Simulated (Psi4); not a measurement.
Psi4 input (wB97X-D/6-31G*):

```
memory 1500 MB

molecule {
1 2
C     0.00598162   -0.74638564   -0.79142779
S    -0.00405660    0.00755066    0.86715118
C     0.00148343    0.73249072   -0.80432606
H    -0.90354333   -1.26373096   -1.06830194
H     0.92121449   -1.25810671   -1.05981456
H     0.91360094    1.24501043   -1.08164591
H    -0.91115687    1.23938617   -1.09013329
symmetry c1
no_reorient
no_com
}

set {
  basis 6-31G*
  reference uks
  scf_type pk
  dft_radial_points 99
  dft_spherical_points 590
  e_convergence 1e-8
  d_convergence 1e-7
  maxiter 150
}

e = energy('wb97x-d')
print_out(f'\nFINAL {e:.10f} DIPOLE {variable("CURRENT DIPOLE")[0]:.6f} {variable("CURRENT DIPOLE")[1]:.6f} {variable("CURRENT DIPOLE")[2]:.6f}\n')
```

Output:

```
   => Loading Basis Set <=

    Name: 6-31G*
    Role: ORBITAL
    Keyword: BASIS
    atoms 1, 3 entry C          line   111 file 6-31gs.gbs
    atoms 2    entry S          line   316 file 6-31gs.gbs
    atoms 4-7  entry H          line    44 file 6-31gs.gbs

   => WB97X-D: Empirical Dispersion <=

    Chai and Head-Gordon Dispersion Correction
    Chai, J.-D.; Head-Gordon, M. (2010), J. Chem. Phys., 132: 6615-6620

        s6 =       1.000000

         ---------------------------------------------------------
                                   SCF
               by Justin Turney, Rob Parrish, Andy Simmonett
                          and Daniel G. A. Smith
                              UKS Reference
         ---------------------------------------------------------

  ==> Geometry <==

    Molecular point group: c1
    Full point group: C1

    Geometry (in Angstrom), charge = 1, multiplicity = 2:

       Center              X                  Y                   Z               Mass
    ------------   -----------------  -----------------  -----------------  -----------------
         C            0.005981620000    -0.746385640000    -0.791427790000    12.000000000000
         S           -0.004056600000     0.007550660000     0.867151180000    31.972071174400
         C            0.001483430000     0.732490720000    -0.804326060000    12.000000000000
         H           -0.903543330000    -1.263730960000    -1.068301940000     1.007825032230
         H            0.921214490000    -1.258106710000    -1.059814560000     1.007825032230
         H            0.913600940000     1.245010430000    -1.081645910000     1.007825032230
         H           -0.911156870000     1.239386170000    -1.090133290000     1.007825032230

  Running in c1 symmetry.

  Rotational constants: A =      0.73954  B =      0.35611  C =      0.26580 [cm^-1]
  Rotational constants: A =  22170.96313  B =  10675.81960  C =   7968.57617 [MHz]
  Nuclear repulsion =  101.111576610167461

  Charge       = 1
  Multiplicity = 2
  Electrons    = 31
  Nalpha       = 16
  Nbeta        = 15

  ==> Algorithm <==

  SCF Algorithm Type is PK.
  DIIS enabled.
  MOM disabled.
  Fractional occupation disabled.
  Guess Type is SAD.
  Energy threshold   = 1.00e-08
  Density threshold  = 1.00e-07
  Integral threshold = 1.00e-12

  ==> Primary Basis <==

  Basis Set: 6-31G*
    Blend: 6-31G*
    Number of shells: 28
    Number of basis functions: 57
    Number of Cartesian functions: 57
    Spherical Harmonics?: false
    Max angular momentum: 2

  ==> DFT Potential <==

   => LibXC <=

    Version 7.1.2
    S. Lehtola, C. Steigemann, M. J. T. Oliveira, and M. A. L. Marques,  SoftwareX 7, 1–5 (2018) (10.1016/j.softx.2017.11.002)

   => Composite Functional: WB97X-D <=

    wB97X-D Hyb-GGA Exchange-Correlation Functional

    J.-D. Chai and M. Head-Gordon,  Phys. Chem. Chem. Phys. 10, 6615–6620 (2008) (10.1039/B810189B)

    Deriv               =              1
    GGA                 =           TRUE
    Meta                =          FALSE

    Exchange Hybrid     =           TRUE
    MP2 Hybrid          =          FALSE

   => Exchange-Correlation Functionals <=

    1.0000   wB97X-D range-separated functional

   => Exact (HF) Exchange <=

    0.7780            HF,LR [omega = 0.2000]
    0.2220               HF

   => LibXC Density Thresholds  <==

    XC_HYB_GGA_XC_WB97X_D:  1.00E-14

   => Molecular Quadrature <=

    Radial Scheme          =       TREUTLER
    Pruning Scheme         =           NONE
    Nuclear Scheme         =       TREUTLER

    Blocking Scheme        =         OCTREE
    BS radius alpha        =              1
    Pruning alpha          =              1
    Radial Points          =             99
    Spherical Points       =            590
    Total Points           =         385494
    Total Blocks           =           2806
    Max Points             =            256
    Max Functions          =             57
    Weights Tolerance      =       1.00E-15

  ==> Integral Setup <==

  Using in-core PK algorithm.
   Calculation information:
      Number of atoms:                   7
      Number of AO shells:              28
      Number of primitives:             73
      Number of atomic orbitals:        57
      Number of basis functions:        57

      Integral cutoff                 1.00e-12
      Number of threads:                 1

  Performing in-core PK
  Using 4101093 doubles for integral storage.
  We computed 81710 shell quartets total.
  Whereas there are 82621 unique shell quartets.

  Computing range-separated integrals for PK
  We computed 81710 wK shell quartets total.
  Whereas there are 82621 wK unique shell quartets.

  ==> DiskJK: Disk-Based J/K Matrices <==

    J tasked:                  Yes
    K tasked:                  Yes
    wK tasked:                 Yes
    Omega:               2.000E-01
    Schwarz Cutoff:          1E-12


  Cached 100.0% of DFT collocation blocks in 0.573 [GiB].

  Minimum eigenvalue in the overlap matrix is 8.6680762794E-03.
  Reciprocal condition number of the overlap matrix is 1.2686089863E-03.
    Using symmetric orthogonalization.

  ==> Pre-Iterations <==

  SCF Guess: Superposition of Atomic Densities via on-the-fly atomic UHF (no occupation information).

   -------------------------
    Irrep   Nso     Nmo
   -------------------------
     A         57      57
   -------------------------
    Total      57      57
   -------------------------

  ==> Iterations <==

                        Total Energy        Delta E     RMS |[F,P]|

   @UKS iter SAD:  -476.39310926320326   -4.76393e+02   0.00000e+00
   @UKS iter   1:  -476.34389794750820    4.92113e-02   5.85521e-03 DIIS/ADIIS
   @UKS iter   2:  -476.36120347783452   -1.73055e-02   5.11278e-03 DIIS/ADIIS
   @UKS iter   3:  -476.40724437321029   -4.60409e-02   5.83299e-04 DIIS/ADIIS
   @UKS iter   4:  -476.40816921746801   -9.24844e-04   1.71016e-04 DIIS/ADIIS
   @UKS iter   5:  -476.40828334012389   -1.14123e-04   5.19528e-05 DIIS
   @UKS iter   6:  -476.40830353362793   -2.01935e-05   2.00810e-05 DIIS
   @UKS iter   7:  -476.40830647302084   -2.93939e-06   5.49657e-06 DIIS
   @UKS iter   8:  -476.40830677966977   -3.06649e-07   2.24936e-06 DIIS
   @UKS iter   9:  -476.40830684286715   -6.31974e-08   5.55926e-07 DIIS
   @UKS iter  10:  -476.40830684604481   -3.17766e-09   9.10605e-08 DIIS
  Energy and wave function converged.

  ==> Post-Iterations <==

   Electrons on quadrature grid:
      Nalpha   =   16.0000001882 ; deviation = 1.882e-07
      Nbeta    =   15.0000002105 ; deviation = 2.105e-07
      Ntotal   =   31.0000003988 ; deviation = 3.988e-07

   @Spin Contamination Metric:   4.221127119E-03
   @S^2 Expected:                7.500000000E-01
   @S^2 Observed:                7.542211271E-01
   @S   Expected:                5.000000000E-01
   @S   Observed:                5.000000000E-01

    Orbital Energies [Eh]
    ---------------------

    Alpha Occupied:

       1A    -89.380090     2A    -10.588024     3A    -10.587703
       4A     -8.397064     5A     -6.351129     6A     -6.342649
       7A     -6.338524     8A     -1.250876     9A     -1.004513
      10A     -0.961129    11A     -0.837746    12A     -0.798687
      13A     -0.709646    14A     -0.679327    15A     -0.670386
      16A     -0.645944

    Alpha Virtual:

      17A     -0.174407    18A     -0.127183    19A     -0.018328
      20A     -0.014934    21A      0.017386    22A      0.089115
      23A      0.102416    24A      0.150201    25A      0.200559
      26A      0.218386    27A      0.251459    28A      0.337586
      29A      0.343128    30A      0.405215    31A      0.414557
      32A      0.434582    33A      0.521418    34A      0.547170
      35A      0.663758    36A      0.697665    37A      0.730886
      38A      0.734731    39A      0.743301    40A      0.790900
      41A      0.816145    42A      0.897947    43A      0.928117
      44A      1.145315    45A      1.432634    46A      1.515237
      47A      1.719880    48A      1.738846    49A      1.854316
      50A      1.975288    51A      2.018484    52A      2.143194
      53A      2.331183    54A      2.406925    55A      3.683914
      56A      4.029085    57A      4.133572

    Beta Occupied:

       1A    -89.374250     2A    -10.588260     3A    -10.587943
       4A     -8.391431     5A     -6.338838     6A     -6.334357
       7A     -6.332436     8A     -1.235128     9A     -0.972554
      10A     -0.959180    11A     -0.823231    12A     -0.790394
      13A     -0.704326    14A     -0.667281    15A     -0.665115

    Beta Virtual:

      16A     -0.351991    17A     -0.170787    18A     -0.110226
      19A     -0.014938    20A     -0.014073    21A      0.017413
      22A      0.089328    23A      0.104475    24A      0.157471
      25A      0.205168    26A      0.243202    27A      0.255127
      28A      0.341707    29A      0.364395    30A      0.406940
      31A      0.435218    32A      0.453714    33A      0.520724
      34A      0.589268    35A      0.694638    36A      0.703791
      37A      0.734240    38A      0.740765    39A      0.750419
      40A      0.817393    41A      0.818944    42A      0.898837
      43A      0.944656    44A      1.146678    45A      1.436118
      46A      1.515179    47A      1.721078    48A      1.738748
      49A      1.856425    50A      1.978743    51A      2.019004
      52A      2.141779    53A      2.332194    54A      2.406655
      55A      3.706447    56A      4.031397    57A      4.132356

    Final Occupation by Irrep:
              A
    DOCC [    15 ]
    SOCC [     1 ]
    NA   [    16 ]
    NB   [    15 ]

  @UKS Final Energy:  -476.40830684604481

   => Energetics <=

    Nuclear Repulsion Energy =            101.1115766101674609
    One-Electron Energy =                -846.2779683571957321
    Two-Electron Energy =                 295.7058614105125116
    DFT Exchange-Correlation Energy =     -26.9465321555279402
    Empirical Dispersion Energy =          -0.0012443540011307
    VV10 Nonlocal Energy =                  0.0000000000000000
    Total Energy =                       -476.4083068460448089

  UHF NO Occupations:
  HONO-2 :   14  A 1.9993845
  HONO-1 :   15  A 1.9987917
  HONO-0 :   16  A 1.0000000
  LUNO+0 :   17  A 0.0012083
  LUNO+1 :   18  A 0.0006155
  LUNO+2 :   19  A 0.0001611
  LUNO+3 :   20  A 0.0001065

Computation Completed

Properties will be evaluated at   0.000000,   0.000000,   0.000000 [a0]

Properties computed using the SCF density matrix

 Multipole Moments:

 ------------------------------------------------------------------------------------
     Multipole            Electronic (a.u.)      Nuclear  (a.u.)        Total (a.u.)
 ------------------------------------------------------------------------------------

 L = 1.  Multiply by 2.5417464519 to convert [e a0] to [Debye]
 Dipole X            :          0.0018738           -0.0000001            0.0018737
 Dipole Y            :         -0.0034875           -0.0000001           -0.0034876
 Dipole Z            :         -0.4005286            0.0000002           -0.4005285
 Magnitude           :                                                    0.4005480

 ------------------------------------------------------------------------------------

FINAL -476.4083068460 DIPOLE 0.001874 -0.003488 -0.400528

*** Psi4 exiting successfully. Buy a developer a beer!
```

The dipole moment of an ion depends on the origin.

The geometry given is a B3LYP-D3(BJ)/def2-TZVP minimum of the species of charge 0 and multiplicity 1, not of this state.
